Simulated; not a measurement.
**C4H3ClS: trial inputs and their diagnosis**

Aim: try 2 inputs for C4H3ClS as typed, read how each ends, and find what has to change.

Method: the settings change from run to run; program: unnamed code, Gaussian basis.

## 1. The relaxed structure

An earlier PBE0-D4 in a triple-zeta def2 set relaxation fixed the geometry.

9 atoms, charge 0, spin multiplicity 1.

Atoms are counted from 1 here; the program's logs count them from 0.

Bond lengths: Cl1–C2 1.717 Å, C2–C3 1.416 Å, C2–C6 1.362 Å, C3–C4 1.361 Å, C3–H7 1.081 Å, C4–S5 1.705 Å, C4–H8 1.079 Å, S5–C6 1.703 Å, C6–H9 1.078 Å. Angles: Cl1–C2–C3 122.7°, Cl1–C2–C6 123.6°, C3–C2–C6 113.7°, C2–C3–C4 111.5°, C2–C3–H7 123.7°, C4–C3–H7 124.8°, C3–C4–S5 111.8°, C3–C4–H8 128.0°, S5–C4–H8 120.2°, C4–S5–C6 92.5°, C2–C6–S5 110.5°, C2–C6–H9 128.0°, S5–C6–H9 121.5°.

Geometry (Å):

| atom | x (Å) | y (Å) | z (Å) |
| --- | --- | --- | --- |
| Cl1 | 0.42005 | 0.26263 | 2.56407 |
| C2 | 0.06975 | 0.19794 | 0.88428 |
| C3 | 0.60212 | -0.79707 | 0.02834 |
| C4 | 0.17585 | -0.63108 | -1.25382 |
| S5 | -0.85697 | 0.71615 | -1.40870 |
| C6 | -0.74021 | 1.09036 | 0.24897 |
| H7 | 1.26299 | -1.58456 | 0.36141 |
| H8 | 0.41647 | -1.23315 | -2.11639 |
| H9 | -1.26155 | 1.93247 | 0.67475 |

## 2. Attempt 1

in.yaml reads:

```yaml
crystal:
  periodic: [true, true, true]
  atoms:
    - {symbol: Cl, position_ang: [0.420050, 0.262629, 2.564066]}
    - {symbol: C, position_ang: [0.069751, 0.197943, 0.884276]}
    - {symbol: C, position_ang: [0.602120, -0.797067, 0.028340]}
    - {symbol: C, position_ang: [0.175849, -0.631075, -1.253822]}
    - {symbol: S, position_ang: [-0.856969, 0.716153, -1.408703]}
    - {symbol: C, position_ang: [-0.740208, 1.090359, 0.248971]}
    - {symbol: H, position_ang: [1.262989, -1.584562, 0.361414]}
    - {symbol: H, position_ang: [0.416470, -1.233147, -2.116392]}
    - {symbol: H, position_ang: [-1.261551, 1.932467, 0.674751]}
basis:
  gaussian: {orbitals: "6-31++G**"}
total_charge: 1
magnetization: {spin_polarized: true, initial_magnetization: 1}
hamiltonian: {xc: {name: B2PLYP}}
output: {forces: true}
```

Command:

```sh
> dft run in.yaml --threads 4 --pin off --events-out ev --progress --plain --max-ram 10444MiB
```

The log of the run:

```text
Error: YAML parse error: error: line 2 column 3: crystal: missing field `lattice` (a structure is typed as `lattice` and `atoms`, a molecule's as `atoms` in Å alone, or read from a run's directory, `checkpoint`)
 --> <input>:2:3
  |
1 | crystal:
2 |   periodic: [true, true, true]
  |   ^ crystal: missing field `lattice` (a structure is typed as `lattice` and `atoms`, a molecule's as `atoms` in Å alone, or read from a run's directory, `checkpoint`)
3 |   atoms:
4 |     - {symbol: Cl, position_ang: [0.420050, 0.262629, 2.564066]}
  |
```

Wall time 0.05 s (4 threads of INTEL XEON PLATINUM 8581C at 2.10GHz, shared host).

**Diagnosis.** The program refused the input. The molecule is marked periodic without a cell. It also asks for charge 1 and multiplicity 2, another species or state than the molecule above. To mend it, set periodic to false, or give a lattice, and set charge and spin to those of the species named.

## 3. Attempt 2

in.yaml reads:

```yaml
crystal:
  periodic: [false, false, false]
  atoms:
    - {symbol: Cl, position_ang: [0.437312, 0.064047, 2.450145]}
    - {symbol: C, position_ang: [0.041621, 0.277704, 1.045935]}
    - {symbol: C, position_ang: [0.687846, -0.900599, 0.136613]}
    - {symbol: C, position_ang: [0.209251, -0.660705, -1.359500]}
    - {symbol: S, position_ang: [-0.870707, 0.619632, -1.519839]}
    - {symbol: C, position_ang: [-0.759688, 1.256233, 0.180654]}
    - {symbol: H, position_ang: [1.196261, -1.855053, 0.434848]}
    - {symbol: H, position_ang: [0.493835, -1.355325, -2.363786]}
    - {symbol: H, position_ang: [-1.274689, 2.041660, 0.873721]}
basis:
  gaussian: {orbitals: def2-TZVPD}
hamiltonian: {xc: {name: B2GP-PLYP}}
relax: {f_tol: 0.001, max_steps: 3}
```

Launched as before.

The log of the run:

```text
Functional definition: B2GP-PLYP
  name "B2GP-PLYP"
  cite "Karton, Tarnopolsky, Lamère, Schatz & Martin, J. Phys. Chem. A 112, 12868 (2008) doi:10.1021/jp801805p"
  cite "Becke, Phys. Rev. A 38, 3098 (1988) doi:10.1103/PhysRevA.38.3098"
  cite "Lee, Yang & Parr, Phys. Rev. B 37, 785 (1988) doi:10.1103/PhysRevB.37.785"
  parameter a = 0.65
  parameter c = 0.36
  exchange = (1 - a)*b88_x + a*exact_x
  correlation = (1 - c)*lyp_c + c*(mp2_os + mp2_ss)
1902 factors; integrals over basis functions are off by at most 2.9e-4 eV
mean field evaluation 1: about -27522.2783 eV, gradient 3.7e1 eV
mean field evaluation 2: about -27522.5651 eV, gradient 3.7e1 eV
mean field evaluation 4: about -27526.2993 eV, gradient 4.9e0 eV
mean field evaluation 8: about -27526.3822 eV, gradient 6.8e-1 eV
mean field evaluation 16: about -27526.3841 eV, gradient 3.9e-3 eV
mean field -27526.38406867 eV, -1011.5759564705 hartree, gradient 3.5e-6 eV, S^2 0.000000; 0 other end points of the search recorded, 0 dependent functions left out; unrestricted orbitals would lower it
14 core orbitals not correlated: weight in the atoms' cores, before any rotation towards them, 1.000 or more for the frozen orbitals, at most 0.000 for the correlated occupied ones
reference -27526.38420987 eV, -1011.5759616595 hartree; 16, 16 occupied and 237, 237 virtual orbitals, 1902 factors
second order -32.78432997 eV of doubles, -0.00000000 eV of singles
the calculation of the forces begins
relax step   1: F+E_penalty+E_count = -27538.18642746 eV  Δ(F+E_penalty+E_count) = +0.000e0 eV  max|allowed force component| = 1.586e1 eV/Å  Δτ_max = 0.0000 Å  (57 SCF iters, accepted)
these checks for a lower state are left out or cut short: starts, cluster_reference, orbital_swaps, neighbouring_geometries, increment
1902 factors; integrals over basis functions are off by at most 4.5e-4 eV
mean field evaluation 32: about -27530.3117 eV, gradient 1.1e0 eV
mean field -27530.31447574 eV, -1011.7203962659 hartree, gradient 1.5e-6 eV, S^2 0.000000; 0 other end points of the search recorded, 0 dependent functions left out
14 core orbitals not correlated: weight in the atoms' cores, before any rotation towards them, 1.000 or more for the frozen orbitals, at most 0.000 for the correlated occupied ones
reference -27530.31461710 eV, -1011.7204014611 hartree; 16, 16 occupied and 237, 237 virtual orbitals, 1902 factors
second order -31.65936952 eV of doubles, -0.00000000 eV of singles
the calculation of the forces begins
relax step   2: F+E_penalty+E_count = -27541.71184876 eV  Δ(F+E_penalty+E_count) = -3.525e0 eV  max|allowed force component| = 8.713e0 eV/Å  Δτ_max = 0.1987 Å  (62 SCF iters, accepted)
these checks for a lower state are left out or cut short: starts, cluster_reference, orbital_swaps, neighbouring_geometries, increment
1902 factors; integrals over basis functions are off by at most 8.6e-4 eV
mean field -27531.14833966 eV, -1011.7510402000 hartree, gradient 1.5e-6 eV, S^2 0.000000; 0 other end points of the search recorded, 0 dependent functions left out
14 core orbitals not correlated: weight in the atoms' cores, before any rotation towards them, 1.000 or more for the frozen orbitals, at most 0.000 for the correlated occupied ones
reference -27531.14848131 eV, -1011.7510454056 hartree; 16, 16 occupied and 237, 237 virtual orbitals, 1902 factors
second order -31.07766447 eV of doubles, -0.00000000 eV of singles
the calculation of the forces begins
relax step   3: F+E_penalty+E_count = -27542.33629887 eV  Δ(F+E_penalty+E_count) = -6.245e-1 eV  max|allowed force component| = 2.442e0 eV/Å  Δτ_max = 0.1991 Å  (62 SCF iters, accepted)
Error: geometry relaxation did not converge after 3 steps: max|allowed force component| = 2.44e0 eV/Å (threshold 1.0e-3). Raise `relax.max_steps` over both its present limit and 3, loosen `relax.f_tol`, or start from a geometry closer to equilibrium. Where this run's directory can be resumed (`checkpoint.write`), a resume goes on for up to `relax.max_steps` more
```

Run time: 46 s. Hardware: 4 threads of INTEL XEON PLATINUM 8581C at 2.10GHz, shared host; peak memory 1.1 GiB.

What is wrong: The run did not converge. The relaxation is allowed too few steps for its threshold. The start was also shaken off the relaxed geometry, so there is far to go. Its coordinates are also moved off the relaxed structure. To mend it, raise relax.max_steps.

## 4. How the tries ended

| attempt | level | ended | cause | time |
| --- | --- | --- | --- | --- |
| 1 | B2PLYP/6-31++G** | refused | the molecule is marked periodic without a cell | 0.05 s |
| 2 | B2GP-PLYP/def2-TZVPD | not converged | the relaxation is allowed too few steps for its threshold | 46 s |

1 refused, 1 not converged. A refusal costs next to no computing time.

Hardware for the timed run behind this: 4 threads of Intel Xeon Platinum 8581C. The machine was shared with other jobs. The program was a development build.
